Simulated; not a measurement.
### Question
Te (trigonal Se type, space group No. 152) is relaxed with PBE in a plane-wave PAW code. What lattice parameters of the conventional cell result?

### Answer
a = 4.525 Å, c = 5.951 Å.

### Question
Give the free coordinates with the occupied sites.

### Answer
In one choice of origin and axes:

```
atom  site  symmetry       x       y       z
----  ----  --------  ------  ------  ------
Te      3a       .2.  0.7322  0.7322  0.0000
```

### Question
Is it a metal or does it have a gap at this level?

### Answer
A gap of 0.21 eV, indirect.

Measured, for comparison: gap (eV) 0.33 [compiled measured gap; temperature not stated; as given in Manish Kothakonda, Aaron D. Kaplan, Eric B. Isaacs et al., ACS Materials Au (2022), arXiv:2208.02841] against 0.21 (no spin–orbit coupling). The calculation is for a static lattice.

Space group P3_121 (trigonal Se type). Symmetry was held in the PBE relaxation. A crystal of weakly bound chains computed without a dispersion correction: the cell and the soft elastic constants depend strongly on that. Spin–orbit coupling is left out wherever it is not named.

Potentials: the later of the program's two PAW sets.
